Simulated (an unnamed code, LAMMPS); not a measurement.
Bulk modulus B0 of wurtzite GaN: levels of theory against measurement

Reference value: 210 GPa (measured, temperature not stated, not corrected to a static lattice, our sources range from 187 to 237; as tabulated in Toher et al. (2017), arXiv:1611.05714).

| level (code) | value (GPa) | cell (Å³/atom) |
|---|---|---|
| Tersoff GaN.tersoff (LAMMPS) | 208 | 11.38 |
| LDA (unnamed code) | 203 | 11.05 |
| BLYP (unnamed code) | ___ | 12.14 |
| PBE (unnamed code) | ___ | 11.76 |
| RPBE (unnamed code) | 161 | 12.04 |
| PBE-D3(BJ) (unnamed code) | 181 | 11.52 |
| PBE-D4 (unnamed code) | ___ | 11.40 |
| PBEsol-D3(BJ) (unnamed code) | 197 | 11.18 |
| rVV10 (unnamed code) | ___ | 11.93 |
| r²SCAN (unnamed code) | 197 | 11.37 |
| r²SCAN-D4 (unnamed code) | 201 | 11.26 |
| r²SCAN+rVV10 (unnamed code) | 200 | 11.30 |

Complete the blanks.


- BLYP (unnamed code), value (GPa): 156
- PBE (unnamed code), value (GPa): 172
- PBE-D4 (unnamed code), value (GPa): 186
- rVV10 (unnamed code), value (GPa): 168

Differences against the reference: Tersoff GaN.tersoff -1.0 %, LDA -3.3 %, BLYP -26 %, PBE -18.1 %, RPBE -23 %, PBE-D3(BJ) -13.8 %, PBE-D4 -11.4 %, PBEsol-D3(BJ) -6.2 %, rVV10 -20 %, r²SCAN -6.2 %, r²SCAN-D4 -4.3 %, r²SCAN+rVV10 -4.8 %.

The levels aren't ranked against this reference (sources at odds).

The measured value isn't corrected to a static lattice, so vibrations enter the comparison. A static lattice is as a rule stiffer than a warm one, by over a tenth in soft solids.  Each level is taken at its own relaxed cell. Cutoffs differ between the levels. The unnamed code's density-functional and Hartree–Fock values are scalar-relativistic unless marked +SOC, with PAW data made under PBE.

Empirical potentials (Tersoff GaN.tersoff) are fitted to chosen data: where that held the value shown, agreement is built in, and what lay outside the fit can be far off.

Differences are worked out from the printed values.
